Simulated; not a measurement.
# H2S (singlet): one geometry, many settings at angle H2–S1–H3 = 158.7°

What do other methods and options give for H2S (singlet) at this geometry, and how long do they take?

Computed with an electronic-structure code, Gaussian basis. Level: the settings change from run to run.

14 further runs of the same task are left out: 11 that didn't finish, 3 set aside as unsound or not needed. Runs told in other sessions of the task aren't counted.

### Step 1. The system

The geometry derives from a PBE0/def2-TZVP stationary point (not a proven minimum). One angle is set to the value named; bond lengths are kept.

3 atoms, charge 0, spin multiplicity 1.

Atoms are counted from 1 here; the program's logs count them from 0.

Bond lengths: S1–H2 1.341 Å, S1–H3 1.341 Å. Angles: H2–S1–H3 158.7°.

### Step 2. BCCD on RHF/x2c-TZVPPall

The input, in.yaml:

```yaml
crystal:
  periodic: [false, false, false]
  atoms:
    - {symbol: S, position_ang: [0.000000, -0.014661, 0.000000]}
    - {symbol: H, position_ang: [0.000000, 0.233206, -1.318091]}
    - {symbol: H, position_ang: [0.000000, 0.233201, 1.318092]}
basis:
  gaussian: {orbitals: x2c-TZVPPall}
magnetization: {spin_polarized: false}
correlation: {method: bccd, electrons: outside_noble_gas}
scf: {lower_state_search: full}
```

Launch:

```bash
$ dft run in.yaml --threads 1 --pin off --events-out ev --progress --plain --max-ram 2393MiB
```

Standard output:

```text
Functional definition: HF
  name "HF"
  cite "Fock, Z. Phys. 61, 126 (1930) doi:10.1007/BF01340294"
  parent pbe
  exchange = exact_x
  correlation = 0
402 factors; integrals over basis functions are off by at most 1.2e-3 eV
mean field evaluation 1: about -10875.4917 eV, gradient 1.2e1 eV
mean field evaluation 2: about -10875.4915 eV, gradient 1.2e1 eV
mean field evaluation 4: about -10876.0517 eV, gradient 1.5e0 eV
mean field evaluation 8: about -10876.0826 eV, gradient 5.0e-3 eV
mean field evaluation 16: about -10876.0523 eV, gradient 1.5e0 eV
mean field -10876.08264724 eV, -399.6886652125 hartree, gradient 5.6e-6 eV, S^2 0.000000; 0 other end points of the search recorded, 0 dependent functions left out
5 core orbitals not correlated: weight in the atoms' cores, before any rotation towards them, 1.000 or more for the frozen orbitals, at most 0.000 for the correlated occupied ones
reference -10876.08264724 eV, -399.6886652125 hartree; 4, 4 occupied and 61, 61 virtual orbitals, 402 factors
second order -5.45981275 eV of doubles, -0.00000000 eV of singles
cycle   1  -5.91285144 eV  change   -4.5e-1 eV  update   5.3e-2
cycle   2  -6.09161965 eV  change   -1.8e-1 eV  update   2.0e-2
cycle   3  -6.10990750 eV  change   -1.8e-2 eV  update   7.6e-3
cycle   4  -6.10705575 eV  change    2.9e-3 eV  update   3.4e-3
cycle   5  -6.10670497 eV  change    3.5e-4 eV  update   1.7e-3
cycle   6  -6.10610191 eV  change    6.0e-4 eV  update   7.2e-4
cycle   7  -6.10610754 eV  change   -5.6e-6 eV  update   2.8e-4
cycle   8  -6.10600427 eV  change    1.0e-4 eV  update   6.8e-5
cycle   9  -6.10599055 eV  change    1.4e-5 eV  update   2.0e-5
cycle  10  -6.10599525 eV  change   -4.7e-6 eV  update   4.7e-6
Total energy: -10882.18864250 eV, -399.9130563993 hartree
Relativity: scalar
```

Wall time 0.69 s (1 thread of INTEL XEON PLATINUM 8581C at 2.10GHz, shared host).

From the report: correlation -6.1060 eV; largest double amplitude 0.06.

### Step 3. CCSDT on UHF/cc-pVDZ

The input, in.yaml:

```yaml
crystal:
  periodic: [false, false, false]
  atoms:
    - {symbol: S, position_ang: [0.000000, -0.014661, 0.000000]}
    - {symbol: H, position_ang: [0.000000, 0.233206, -1.318091]}
    - {symbol: H, position_ang: [0.000000, 0.233201, 1.318092]}
basis:
  gaussian: {orbitals: cc-pVDZ}
magnetization: {spin_polarized: true, initial_magnetization: 0}
correlation: {method: ccsdt, electrons: valence}
output: {forces: true}
```

The command is unchanged.

Standard output (excerpt; [...] marks lines left out):

```text
Functional definition: HF
  name "HF"
  cite "Fock, Z. Phys. 61, 126 (1930) doi:10.1007/BF01340294"
  parent pbe
[...]
497 factors; integrals over basis functions are off by at most 1.1e-7 eV
[...]
mean field -10846.31149961 eV, -398.5945957168 hartree, gradient 8.5e-6 eV, S^2 0.000000; 6 other end points of the search recorded, 0 dependent functions left out
determinant -10846.31149961 eV, -398.5945957168 hartree, with singles and doubles -10851.07846697 eV, -398.7697785359 hartree
determinant -10843.80761801 eV, -398.5025797649 hartree, with singles and doubles -10848.11141855 eV, -398.6607415175 hartree
determinant -10843.43279680 eV, -398.4888053396 hartree, with singles and doubles -10847.69996781 eV, -398.6456209817 hartree
5 core orbitals not correlated: weight in the atoms' cores, before any rotation towards them, 1.000 or more for the frozen orbitals, at most 0.000 for the correlated occupied ones
reference -10846.31149961 eV, -398.5945957168 hartree; 4, 4 occupied and 19, 19 virtual orbitals, 497 factors
second order -4.14565529 eV of doubles, -0.00000000 eV of singles
cycle   1  -4.59231111 eV  change   -4.5e-1 eV  update   5.4e-2
[...]
cycle  14  -4.87912149 eV  change    9.1e-7 eV  update   2.8e-7
[...]
Total energy: -10851.19062110 eV, -398.7739001242 hartree
Atom 0 at     0.000000    -0.014661     0.000000 Å, force    -0.000000    -4.332610    -0.000008 eV/Å
Atom 1 at     0.000000     0.233206    -1.318091 Å, force    -0.000000     2.166304     0.400538 eV/Å
Atom 2 at     0.000000     0.233201     1.318092 Å, force    -0.000000     2.166306    -0.400530 eV/Å
Dipole moment:     0.000000     0.209818     0.000000 e Å
```

Wall time 4.2 s (1 thread of INTEL XEON PLATINUM 8581C at 2.10GHz, shared host).

From the report: ⟨S²⟩ of the determinant 0.000 (pure singlet: 0.00); correlation -4.8791 eV; T1 0.010; largest double amplitude 0.07.

### Step 4. BCCD(T)/x2c-TZVPPall

The input, in.yaml:

```yaml
crystal:
  periodic: [false, false, false]
  atoms:
    - {symbol: S, position_ang: [0.000000, -0.014661, 0.000000]}
    - {symbol: H, position_ang: [0.000000, 0.233206, -1.318091]}
    - {symbol: H, position_ang: [0.000000, 0.233201, 1.318092]}
basis:
  gaussian: {orbitals: x2c-TZVPPall}
magnetization: {spin_polarized: false}
hamiltonian: {xc: {name: r2SCAN}}
correlation: {method: bccd_t, electrons: valence}
scf: {lower_state_search: off}
output: {forces: true}
```

Launched as before.

Standard output (excerpt; [...] marks lines left out):

```text
Functional definition: r2SCAN
  name "r2SCAN"
  cite "Furness, Kaplan, Ning, Perdew & Sun, J. Phys. Chem. Lett. 11, 8208 (2020) doi:10.1021/acs.jpclett.0c02405"
  cite "Furness, Kaplan, Ning, Perdew & Sun, J. Phys. Chem. Lett. 11, 9248 (2020) doi:10.1021/acs.jpclett.0c03077"
  parent r2scan
[...]
402 factors; integrals over basis functions are off by at most 1.2e-3 eV
[...]
mean field -10894.72848349 eV, -400.3738870559 hartree, gradient 3.1e-6 eV, S^2 0.000000; 0 other end points of the search recorded, 0 dependent functions left out
5 core orbitals not correlated: weight in the atoms' cores, before any rotation towards them, 1.000 or more for the frozen orbitals, at most 0.000 for the correlated occupied ones
reference -10875.89263794 eV, -399.6816824995 hartree; 4, 4 occupied and 61, 61 virtual orbitals, 402 factors
second order -5.56897390 eV of doubles, -0.08031935 eV of singles
cycle   1  -6.02504759 eV  change   -3.8e-1 eV  update   5.0e-2
[...]
cycle  10  -6.21659694 eV  change   -8.7e-6 eV  update   4.6e-6
perturbative correction -0.25946652 eV, -0.0095352188 hartree
[...]
Total energy: -10882.36870140 eV, -399.9196734420 hartree
Relativity: scalar
Atom 0 at     0.000000    -0.014661     0.000000 Å, force     0.000000    -4.182993    -0.000008 eV/Å
Atom 1 at     0.000000     0.233206    -1.318091 Å, force    -0.000000     2.091495     0.662501 eV/Å
Atom 2 at     0.000000     0.233201     1.318092 Å, force    -0.000000     2.091498    -0.662493 eV/Å
Dipole moment:    -0.000000     0.170992     0.000000 e Å
Checks for a lower state left out: starts, cluster_reference, orbital_swaps, neighbouring_geometries, increment
```

Wall time 3 s (1 thread of INTEL XEON PLATINUM 8581C at 2.10GHz, shared host); peak memory 0.25 GiB.

From the report: correlation -6.4761 eV; largest double amplitude 0.06.

### Step 5. CASSCF(8,7)/def2-mTZVP

The input, in.yaml:

```yaml
crystal:
  periodic: [false, false, false]
  atoms:
    - {symbol: S, position_ang: [0.000000, -0.014661, 0.000000]}
    - {symbol: H, position_ang: [0.000000, 0.233206, -1.318091]}
    - {symbol: H, position_ang: [0.000000, 0.233201, 1.318092]}
basis:
  gaussian: {orbitals: def2-mTZVP}
hamiltonian: {pseudopotentials: {relativity: none}}
correlation: {active_space: {window: {electrons: 8, orbitals: 7}, states: [{multiplicity: 1, weights: [1, 1]}, {multiplicity: 3, weights: [1]}], root: 1}}
```

Same command.

Standard output:

```text
Functional definition: HF
  name "HF"
  cite "Fock, Z. Phys. 61, 126 (1930) doi:10.1007/BF01340294"
  parent pbe
  exchange = exact_x
  correlation = 0
418 factors; integrals over basis functions are off by at most 2.2e-7 eV
mean field evaluation 1: about -10845.4973 eV, gradient 1.2e1 eV
mean field evaluation 2: about -10845.4974 eV, gradient 1.2e1 eV
mean field evaluation 4: about -10846.0916 eV, gradient 1.2e0 eV
mean field evaluation 8: about -10846.1149 eV, gradient 2.1e-3 eV
mean field -10846.11489813 eV, -398.5873707454 hartree, gradient 5.3e-6 eV, S^2 0.000000; 0 other end points of the search recorded, 0 dependent functions left out
reference -10846.11489813 eV, -398.5873707454 hartree; 9, 9 occupied and 19, 19 virtual orbitals, 418 factors
state -10847.30133490 eV, -398.6309714928 hartree
state -10844.00672664 eV, -398.5098968722 hartree
state -10845.09444939 eV, -398.5498699459 hartree
Total energy: -10844.00672664 eV, -398.5098968722 hartree
```

It took 1.5 s on 1 thread of INTEL XEON PLATINUM 8581C at 2.10GHz, shared host.

From the report: 1,225 determinants; active occupations (of the averaged states) 1.99, 1.98, 1.97, 1.33, 0.69, 0.03, 0.01.

### Step 6. BCCD(T) on RHF/def2-SVP

The input, in.yaml:

```yaml
crystal:
  periodic: [false, false, false]
  atoms:
    - {symbol: S, position_ang: [0.000000, -0.014661, 0.000000]}
    - {symbol: H, position_ang: [0.000000, 0.233206, -1.318091]}
    - {symbol: H, position_ang: [0.000000, 0.233201, 1.318092]}
basis:
  gaussian: {orbitals: def2-SVP, fitting: {mean_field: def2-universal-jkfit}}
magnetization: {spin_polarized: false}
correlation: {method: bccd_t, electrons: all}
output: {forces: true}
```

Same command.

Standard output (excerpt; [...] marks lines left out):

```text
Functional definition: HF
  name "HF"
  cite "Fock, Z. Phys. 61, 126 (1930) doi:10.1007/BF01340294"
  parent pbe
[...]
164 factors; integrals over basis functions are off by at most 3.5e-1 eV
[...]
mean field -10842.78784743 eV, -398.4651038874 hartree, gradient 1.4e-6 eV, S^2 0.000000; 0 other end points of the search recorded, 0 dependent functions left out
reference -10842.78784743 eV, -398.4651038874 hartree; 9, 9 occupied and 19, 19 virtual orbitals, 164 factors
second order -4.31722826 eV of doubles, -0.00000000 eV of singles
cycle   1  -4.74778773 eV  change   -4.3e-1 eV  update   4.8e-2
[...]
cycle  10  -4.91901299 eV  change   -1.8e-6 eV  update   2.2e-6
perturbative correction -0.10915808 eV, -0.0040114855 hartree
[...]
Total energy: -10847.81601850 eV, -398.6498857659 hartree
Atom 0 at     0.000000    -0.014661     0.000000 Å, force     0.000000    -4.404011    -0.000008 eV/Å
Atom 1 at     0.000000     0.233206    -1.318091 Å, force    -0.000000     2.202004     0.686464 eV/Å
Atom 2 at     0.000000     0.233201     1.318092 Å, force    -0.000000     2.202007    -0.686455 eV/Å
Dipole moment:     0.000000     0.239246     0.000000 e Å
```

Wall time 0.39 s (1 thread of INTEL XEON PLATINUM 8581C at 2.10GHz, shared host).

From the report: correlation -5.0282 eV; largest double amplitude 0.07.

### Step 7. CCSDTQ on UHF/6-31G

The input, in.yaml:

```yaml
crystal:
  periodic: [false, false, false]
  atoms:
    - {symbol: S, position_ang: [0.000000, -0.014661, 0.000000]}
    - {symbol: H, position_ang: [0.000000, 0.233206, -1.318091]}
    - {symbol: H, position_ang: [0.000000, 0.233201, 1.318092]}
basis:
  gaussian: {orbitals: 6-31G}
magnetization: {spin_polarized: true, initial_magnetization: 0}
correlation: {method: ccsdtq, electrons: valence}
```

The command is unchanged.

Standard output (excerpt; [...] marks lines left out):

```text
Functional definition: HF
  name "HF"
  cite "Fock, Z. Phys. 61, 126 (1930) doi:10.1007/BF01340294"
  parent pbe
[...]
329 factors; integrals over basis functions are off by at most 5.6e-8 eV
[...]
mean field -10844.87559998 eV, -398.5418273785 hartree, gradient 1.5e-6 eV, S^2 0.000000; 2 other end points of the search recorded, 0 dependent functions left out
determinant -10844.87559998 eV, -398.5418273785 hartree, with singles and doubles -10846.89167021 eV, -398.6159165929 hartree
determinant -10842.22038334 eV, -398.4442499668 hartree, with singles and doubles -10843.83226611 eV, -398.5034855660 hartree
determinant -10841.73892700 eV, -398.4265567725 hartree, with singles and doubles -10843.43410950 eV, -398.4888535803 hartree
5 core orbitals not correlated: weight in the atoms' cores, before any rotation towards them, 1.000 or more for the frozen orbitals, at most 0.000 for the correlated occupied ones
reference -10844.87559998 eV, -398.5418273785 hartree; 4, 4 occupied and 8, 8 virtual orbitals, 329 factors
second order -1.58671258 eV of doubles, -0.00000000 eV of singles
cycle   1  -1.87178903 eV  change   -2.9e-1 eV  update   4.7e-2
[...]
cycle  12  -2.04583430 eV  change    1.6e-7 eV  update   4.7e-7
Total energy: -10846.92143428 eV, -398.6170104023 hartree
```

Wall time 9.5 s (1 thread of INTEL XEON PLATINUM 8581C at 2.10GHz, shared host).

From the report: ⟨S²⟩ of the determinant 0.000 (pure singlet: 0.00); correlation -2.0458 eV; T1 0.013; largest double amplitude 0.09.

### Step 8. The runs in one table

Where basis and cores are those of an earlier FCI/cc-pVDZ run (-10851.2021 eV), and the records show the same count of frozen orbitals and kind of state, the miss against it is given; a blank cell means that this couldn't be shown.

| level | correlated | functions | energy (eV) | from FCI (meV) | time |
| --- | --- | --- | --- | --- | --- |
| BCCD on RHF/x2c-TZVPPall | outside noble gas | 70 | -10882.1886 |  | 0.69 s |
| CCSDT on UHF/cc-pVDZ | valence | 28 | -10851.1906 | 11.4 | 4.2 s |
| BCCD(T)/x2c-TZVPPall (on r2SCAN orbitals) | valence | 70 | -10882.3687 |  | 3 s |
| CASSCF(8,7)/def2-mTZVP (excited root 1 of an average) |  | 28 | -10844.0067 |  | 1.5 s |
| BCCD(T) on RHF/def2-SVP | all | 28 | -10847.8160 |  | 0.39 s |
| CCSDTQ on UHF/6-31G | valence | 17 | -10846.9214 |  | 9.5 s |

### Step 9. What came out

| quantity | value |
| --- | --- |
| runs | 6 |
| quickest | BCCD(T) on RHF/def2-SVP, 0.39 s |
| slowest | CCSDTQ on UHF/6-31G, 9.5 s |

What this shows: Total energies in different bases, with other cores or another treatment of relativity can't be set against each other. CCSDTQ on UHF/6-31G took 24 times as long as BCCD(T) on RHF/def2-SVP; the jobs differ in more than the method.

Hardware used for the timed runs behind this: one thread of Intel Xeon Platinum 8581C. The machines were shared with other jobs. The program was a development build.
